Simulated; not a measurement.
**C2HSi (doublet): correlated methods under varied settings**

Aim: run C2HSi (doublet) at one geometry under a spread of methods and options, and see what each costs and gives.

The runs use an electronic-structure code, Gaussian basis; the settings change from run to run.

17 further runs of the same task are left out: 6 that didn't finish, 11 set aside as unsound or not needed. Runs told in other sessions of the task aren't counted.

### 1 The geometry

The geometry is a PBE0/def2-TZVP stationary point (not a proven minimum).

4 atoms, charge 0, spin multiplicity 2.

Atoms are counted from 1 here; the program's logs count them from 0.

Bond lengths: C1–Si2 1.809 Å, Si2–C3 1.662 Å, C3–H4 1.076 Å. Angles: C1–Si2–C3 147.7°, Si2–C3–H4 159.6°.

### 2 BCCD on UHF/6-31G

in.yaml reads:

```yaml
crystal:
  periodic: [false, false, false]
  atoms:
    - {symbol: C, position_ang: [-0.012455, -0.277117, 1.755797]}
    - {symbol: Si, position_ang: [-0.004451, 0.227208, 0.018184]}
    - {symbol: C, position_ang: [0.039031, -0.233056, -1.577710]}
    - {symbol: H, position_ang: [-0.192654, -0.251725, -2.628772]}
basis:
  gaussian: {orbitals: 6-31G}
magnetization: {spin_polarized: true, initial_magnetization: 1}
correlation: {method: bccd, electrons: outside_noble_gas}
```

Launch:

```console
> dft run in.yaml --threads 1 --pin off --events-out ev --progress --plain --max-ram 2393MiB
```

What it wrote:

```text
Functional definition: HF
  name "HF"
  cite "Fock, Z. Phys. 61, 126 (1930) doi:10.1007/BF01340294"
  parent pbe
  exchange = exact_x
  correlation = 0
426 factors; integrals over basis functions are off by at most 2.3e-4 eV
mean field evaluation 1: about -9925.0117 eV, gradient 1.7e1 eV
mean field evaluation 2: about -9925.0153 eV, gradient 1.7e1 eV
mean field evaluation 4: about -9927.6466 eV, gradient 3.7e0 eV
mean field evaluation 8: about -9928.2526 eV, gradient 1.4e0 eV
mean field evaluation 16: about -9929.4725 eV, gradient 6.4e-2 eV
mean field evaluation 32: about -9928.5940 eV, gradient 3.3e-1 eV
mean field evaluation 64: about -9925.0149 eV, gradient 1.7e1 eV
mean field evaluation 96: about -9928.4252 eV, gradient 1.3e0 eV
mean field evaluation 128: about -9928.8677 eV, gradient 1.2e-1 eV
mean field evaluation 160: about -9928.6964 eV, gradient 2.9e-1 eV
mean field evaluation 192: about -9927.6813 eV, gradient 8.0e-1 eV
mean field evaluation 224: about -9928.8511 eV, gradient 4.7e-1 eV
mean field evaluation 256: about -9929.4210 eV, gradient 8.1e-1 eV
mean field evaluation 288: about -9929.3485 eV, gradient 2.4e-1 eV
mean field evaluation 320: about -9929.4435 eV, gradient 7.3e-1 eV
mean field evaluation 352: about -9929.3790 eV, gradient 7.5e-1 eV
mean field evaluation 384: about -9929.3095 eV, gradient 2.6e-1 eV
mean field evaluation 416: about -9929.4351 eV, gradient 7.1e-1 eV
mean field evaluation 448: about -9927.1237 eV, gradient 6.5e0 eV
mean field evaluation 480: about -9928.2575 eV, gradient 5.5e-1 eV
mean field evaluation 512: about -9928.3150 eV, gradient 1.6e-1 eV
mean field evaluation 544: about -9927.5817 eV, gradient 2.9e0 eV
mean field evaluation 576: about -9928.7150 eV, gradient 1.8e-4 eV
mean field -9929.47343772 eV, -364.9014183974 hartree, gradient 2.6e-6 eV, S^2 2.374148; 14 other end points of the search recorded, 0 dependent functions left out
determinant -9929.47343772 eV, -364.9014183974 hartree, with singles and doubles -9934.73511517 eV, -365.0947814773 hartree
determinant -9929.14779296 eV, -364.8894511730 hartree, with singles and doubles -9934.64777001 eV, -365.0915716019 hartree
determinant -9928.86868908 eV, -364.8791942946 hartree, with singles and doubles -9934.23049853 eV, -365.0762371578 hartree
determinant -9928.83435848 eV, -364.8779326685 hartree, with singles and doubles -9934.48105734 eV, -365.0854450242 hartree
determinant -9928.71504197 eV, -364.8735478677 hartree, with singles and doubles -9934.72743266 eV, -365.0944991503 hartree
determinant -9928.25084972 eV, -364.8564891171 hartree, with singles and doubles -9934.75280329 eV, -365.0954315034 hartree
determinant -9927.98296488 eV, -364.8466445309 hartree, with singles and doubles -9933.26292417 eV, -365.0406794557 hartree
determinant -9929.47343772 eV, -364.9014183974 hartree, with singles and doubles -9934.80147805 eV, -365.0972202681 hartree
determinant -9929.14779296 eV, -364.8894511730 hartree, with singles and doubles -9934.73922095 eV, -365.0949323617 hartree
determinant -9928.86868908 eV, -364.8791942946 hartree, with singles and doubles -9934.59332616 eV, -365.0895708273 hartree
determinant -9928.83435848 eV, -364.8779326685 hartree, with singles and doubles -9934.66457819 eV, -365.0921892910 hartree
determinant -9928.71504197 eV, -364.8735478677 hartree, with singles and doubles -9934.79596293 eV, -365.0970175911 hartree
determinant -9928.25084972 eV, -364.8564891171 hartree, with singles and doubles -9934.80043810 eV, -365.0971820504 hartree
7 core orbitals not correlated: weight in the atoms' cores, before any rotation towards them, 1.000 or more for the frozen orbitals, at most 0.000 for the correlated occupied ones
reference -9929.47343772 eV, -364.9014183974 hartree; 7, 6 occupied and 19, 20 virtual orbitals, 426 factors
second order -3.61319521 eV of doubles, -0.00000000 eV of singles
cycle   1  -5.25892729 eV  change    6.9e-2 eV  update   7.4e-2
cycle   2  -5.28849998 eV  change   -3.0e-2 eV  update   2.2e-2
cycle   3  -5.24479279 eV  change    4.4e-2 eV  update   1.6e-2
cycle   4  -5.21902127 eV  change    2.6e-2 eV  update   1.0e-2
cycle   5  -5.21110424 eV  change    7.9e-3 eV  update   6.9e-3
cycle   6  -5.20923706 eV  change    1.9e-3 eV  update   5.2e-3
cycle   7  -5.20918917 eV  change    4.8e-5 eV  update   4.1e-3
cycle   8  -5.20947690 eV  change   -2.9e-4 eV  update   3.4e-3
cycle   9  -5.20858153 eV  change    9.0e-4 eV  update   2.9e-3
cycle  10  -5.20775722 eV  change    8.2e-4 eV  update   2.5e-3
cycle  11  -5.20625720 eV  change    1.5e-3 eV  update   2.2e-3
cycle  12  -5.20533134 eV  change    9.3e-4 eV  update   1.9e-3
cycle  13  -5.20446802 eV  change    8.6e-4 eV  update   1.7e-3
cycle  14  -5.20279653 eV  change    1.7e-3 eV  update   1.6e-3
cycle  15  -5.20098486 eV  change    1.8e-3 eV  update   1.5e-3
cycle  16  -5.20173909 eV  change   -7.5e-4 eV  update   1.3e-3
cycle  17  -5.20177954 eV  change   -4.0e-5 eV  update   1.3e-3
cycle  18  -5.20107088 eV  change    7.1e-4 eV  update   1.2e-3
cycle  19  -5.20005468 eV  change    1.0e-3 eV  update   1.2e-3
cycle  20  -5.20080666 eV  change   -7.5e-4 eV  update   1.2e-3
cycle  21  -5.20096999 eV  change   -1.6e-4 eV  update   1.1e-3
cycle  22  -5.20159942 eV  change   -6.3e-4 eV  update   1.1e-3
cycle  23  -5.20223004 eV  change   -6.3e-4 eV  update   1.0e-3
cycle  24  -5.20258106 eV  change   -3.5e-4 eV  update   9.8e-4
cycle  25  -5.20471521 eV  change   -2.1e-3 eV  update   8.9e-4
cycle  26  -5.20498021 eV  change   -2.6e-4 eV  update   9.2e-4
cycle  27  -5.20391135 eV  change    1.1e-3 eV  update   9.4e-4
cycle  28  -5.20755037 eV  change   -3.6e-3 eV  update   8.7e-4
cycle  29  -5.20941071 eV  change   -1.9e-3 eV  update   1.2e-3
cycle  30  -5.20150424 eV  change    7.9e-3 eV  update   1.4e-3
cycle  31  -5.20525801 eV  change   -3.8e-3 eV  update   6.3e-4
cycle  32  -5.20240214 eV  change    2.9e-3 eV  update   8.3e-4
cycle  33  -5.20208312 eV  change    3.2e-4 eV  update   5.5e-4
cycle  34  -5.20254821 eV  change   -4.7e-4 eV  update   5.1e-4
cycle  35  -5.20120078 eV  change    1.3e-3 eV  update   5.4e-4
cycle  36  -5.20054914 eV  change    6.5e-4 eV  update   4.1e-4
cycle  37  -5.20006685 eV  change    4.8e-4 eV  update   3.5e-4
cycle  38  -5.20019589 eV  change   -1.3e-4 eV  update   2.9e-4
cycle  39  -5.19897832 eV  change    1.2e-3 eV  update   2.6e-4
cycle  40  -5.19968129 eV  change   -7.0e-4 eV  update   2.2e-4
cycle  41  -5.19966288 eV  change    1.8e-5 eV  update   1.9e-4
cycle  42  -5.19977992 eV  change   -1.2e-4 eV  update   1.8e-4
cycle  43  -5.19954331 eV  change    2.4e-4 eV  update   1.8e-4
cycle  44  -5.19956716 eV  change   -2.4e-5 eV  update   1.5e-4
cycle  45  -5.19929944 eV  change    2.7e-4 eV  update   1.5e-4
cycle  46  -5.19891036 eV  change    3.9e-4 eV  update   1.3e-4
cycle  47  -5.19879033 eV  change    1.2e-4 eV  update   9.7e-5
cycle  48  -5.19901926 eV  change   -2.3e-4 eV  update   7.7e-5
cycle  49  -5.19888297 eV  change    1.4e-4 eV  update   7.3e-5
cycle  50  -5.19881383 eV  change    6.9e-5 eV  update   6.5e-5
cycle  51  -5.19877334 eV  change    4.0e-5 eV  update   5.4e-5
cycle  52  -5.19868727 eV  change    8.6e-5 eV  update   4.8e-5
cycle  53  -5.19863740 eV  change    5.0e-5 eV  update   4.0e-5
cycle  54  -5.19844871 eV  change    1.9e-4 eV  update   3.5e-5
cycle  55  -5.19842577 eV  change    2.3e-5 eV  update   2.6e-5
cycle  56  -5.19836959 eV  change    5.6e-5 eV  update   2.1e-5
cycle  57  -5.19837252 eV  change   -2.9e-6 eV  update   1.7e-5
cycle  58  -5.19834644 eV  change    2.6e-5 eV  update   1.3e-5
cycle  59  -5.19833071 eV  change    1.6e-5 eV  update   1.0e-5
cycle  60  -5.19831646 eV  change    1.4e-5 eV  update   9.0e-6
cycle  61  -5.19831173 eV  change    4.7e-6 eV  update   8.0e-6
cycle  62  -5.19831184 eV  change   -1.1e-7 eV  update   6.7e-6
cycle  63  -5.19831562 eV  change   -3.8e-6 eV  update   5.4e-6
cycle  64  -5.19832351 eV  change   -7.9e-6 eV  update   4.4e-6
cycle  65  -5.19832570 eV  change   -2.2e-6 eV  update   3.3e-6
WARN: the results are in doubt because among natural orbitals full CI differs from the method by -0.154 eV
Total energy: -9934.67176342 eV, -365.0924533434 hartree
In doubt: among natural orbitals full CI differs from the method by -0.154 eV
```

Wall time 12 s (1 thread of Arm Neoverse V1, shared host).

From the report: ⟨S²⟩ of the determinant 2.374 (pure doublet: 0.75); correlation -5.1983 eV; largest double amplitude 0.11. Mind the lines of doubt at the end of the log.

### 3 CASSCF(5,4)/STO-3G

Edit in.yaml of step 2 so:

```diff
@@ -8,4 +8,6 @@
 basis:
-  gaussian: {orbitals: 6-31G}
-magnetization: {spin_polarized: true, initial_magnetization: 1}
-correlation: {method: bccd, electrons: outside_noble_gas}
+  gaussian: {orbitals: STO-3G}
+magnetization: {spin_polarized: false, initial_magnetization: 1}
+correlation: {active_space: {window: {electrons: 5, orbitals: 4}}}
+accuracy: high
+output: {forces: true}
```

Same command.

What it wrote:

```text
Functional definition: HF
  name "HF"
  cite "Fock, Z. Phys. 61, 126 (1930) doi:10.1007/BF01340294"
  parent pbe
  exchange = exact_x
  correlation = 0
351 factors; integrals over basis functions are off by at most 2.0e-8 eV
mean field evaluation 1: about -9809.7532 eV, gradient 1.5e1 eV
mean field evaluation 2: about -9809.7677 eV, gradient 1.5e1 eV
mean field evaluation 4: about -9811.2327 eV, gradient 6.0e0 eV
mean field evaluation 8: about -9811.6433 eV, gradient 5.8e-1 eV
mean field evaluation 16: about -9811.7405 eV, gradient 2.8e-1 eV
mean field evaluation 32: about -9811.7700 eV, gradient 4.1e-2 eV
mean field evaluation 64: about -9810.9502 eV, gradient 2.3e-3 eV
mean field evaluation 96: about -9811.6431 eV, gradient 4.6e-1 eV
mean field -9811.77009354 eV, -360.5759002811 hartree, gradient 1.5e-8 eV, S^2 0.750000; 7 other end points of the search recorded, 0 dependent functions left out
reference -9811.77009354 eV, -360.5759002811 hartree; 14, 13 occupied and 6, 7 virtual orbitals, 351 factors
state -9813.11124608 eV, -360.6251867278 hartree
the calculation of the forces begins
Total energy: -9813.11124608 eV, -360.6251867278 hartree
Atom 0 at    -0.012455    -0.277117     1.755797 Å, force     0.216715    -0.716764     0.934255 eV/Å
Atom 1 at    -0.004451     0.227208     0.018184 Å, force    -0.208998     0.263906    -5.514155 eV/Å
Atom 2 at     0.039031    -0.233056    -1.577710 Å, force    -0.170560    -0.126425     4.692375 eV/Å
Atom 3 at    -0.192654    -0.251725    -2.628772 Å, force     0.162843     0.579282    -0.112475 eV/Å
Dipole moment:    -0.009275     0.102869    -0.129787 e Å
```

It took 1.2 s on 1 thread of Arm Neoverse V1, shared host.

From the report: 24 determinants; active occupations 1.99, 1.78, 1.00, 0.22.

[end of part 1 of 2]
